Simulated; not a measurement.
# MgB$_{2}$: computed property card

MgB2:
```
CELL_PARAMETERS angstrom
      3.06016     0.00000     0.00000
     -1.53008     2.65018     0.00000
      0.00000     0.00000     3.50933
ATOMIC_POSITIONS crystal
  Mg 0.00000 0.00000 0.00000
  B  0.66667 0.33333 0.50000
  B  0.33333 0.66667 0.50000
```

Space group P6/mmm (No. 191); conventional cell a = 3.0602 Å, b = 3.0602 Å, c = 3.5093 Å, α = 90.00°, β = 90.00°, γ = 120.00°.

Method: PBEsol (plane waves, PAW). The cell and atoms are relaxed at this level. Other levels are named where they apply.

Cell and energy:

```yaml
volume_per_atom: 9.49 Å³
density: 2.68 g/cm³
Formation energy from the elements (no fitted shifts): -0.13 eV/atom
```

Electronic structure:

```yaml
electronic_character: metallic (no gap)
Density of states at the Fermi level: 0.23 states/eV per atom (mean over ±0.08 eV)
```

Mechanics:

```yaml
Bulk modulus (Birch–Murnaghan fit): 146 GPa
Pressure derivative B′: 3.4
Elastic constants (relaxed ions, GPa): C11 = 435, C12 = 62.8, C13 = 35.0, C33 = 267, C44 = 74.7
mechanical_stability: stable (all eigenvalues of C positive)
hill_bulk_and_shear_moduli: 151 and 123 GPa
Young's modulus: 290 GPa
Poisson's ratio: 0.18
debye_temperature_from_the_elastic_constants: 1050 K
```

Phonons:

```yaml
highest_zone_centre_frequency: 690 cm^-1
zone_centre_stability: no imaginary mode at Γ
```

Measured values beside these (the calculation is for a static lattice, so differences also hold thermal and zero-point effects unless the basis says static lattice):

| quantity | measured | PBEsol | basis and source |
|---|---|---|---|
| ΔH_f (eV/atom) | -0.32 | -0.13 | room temperature; 298 K; as given in Amanda Wang, Ryan Kingsbury, Matthew McDermott et al., Scientific Reports (2021), doi:10.1038/s41598-021-94550-5 |

The PBEsol relaxation kept the symmetry of its start. As this level gives no gap, shear constants depend on the k-mesh and smearing (Fermi–Dirac, 0.1 eV here). As this level gives no gap, phonon frequencies hold no LO–TO term and depend on the k-mesh and smearing (Fermi–Dirac, 0.1 eV here). On the denser mesh and wider smearing of the elastic run this cell carries a stress of 0.8 GPa. The references are the lowest solids computed at this level, not always the standard phases.

Potentials: the later of the program's two PAW sets.
